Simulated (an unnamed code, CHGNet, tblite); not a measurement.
**Lattice parameter c of 1T (CdI2-type) ZrS₂: levels of theory against measurement**

Reference value: 5.805 Å (measured, temperature not stated, zero-point anharmonic expansion removed (computed with revB86b-DF2); no thermal correction; as tabulated in Björkman (2014), arXiv:1406.2436).

```tsv
level (code)	value (Å)	difference (%)
IPEA1-xTB (tblite)	5.192	-10.6
CHGNet-r²SCAN	6.285	+8.27
LDA (unnamed code)	5.653	-2.62
PBE (unnamed code)	6.740	+16.1
rVV10 (unnamed code)	5.831	+0.45
r²SCAN (unnamed code)	6.097	+5.03
PBE0-D3(BJ) (unnamed code)	5.676	-2.22
PBE0-D4 (unnamed code)	5.817	+0.21
r²SCANh (unnamed code)	6.105	+5.17
```

Leaving aside IPEA1-xTB (doubt noted below): The reference's temperature isn't stated, so close values are not ranked against it. Off by more than 1.75 %, or 2.45 % on the side where a correction would as a rule narrow the miss (bounds picked here): PBE (+16.1 %), CHGNet-r²SCAN (+8.27 %), r²SCANh (+5.17 %), r²SCAN (+5.03 %), LDA (-2.62 %).

The reference isn't brought to a static lattice, while the calculations are for one, so the differences are not the levels' errors alone.  IPEA1-xTB: this parameter set was refitted to ionisation energies, not structures. IPEA1-xTB: the run uses a supercell at the zone centre in place of a k mesh. LDA: LDA has no dispersion term either, though it tends to give short spacings of layers, chains or molecules. PBE, r²SCAN: for a layered or molecular solid the relaxed cell lies over 5 % above the published volume, where the minimum can be shallow. PBE, r²SCAN, r²SCANh: the cell comes from a level without a dispersion term, which matters for the spacing of layers, chains or molecules. Cutoffs and k meshes differ between the levels. The unnamed code's density-functional and Hartree–Fock values are scalar-relativistic unless marked +SOC, with PAW data made under PBE.

Machine-learned potentials (CHGNet-r²SCAN) are trained on DFT data: a solid inside that data is no test of them.

Differences are worked out from the printed values.

The unnamed code is a quantum-chemistry and plane-wave program.
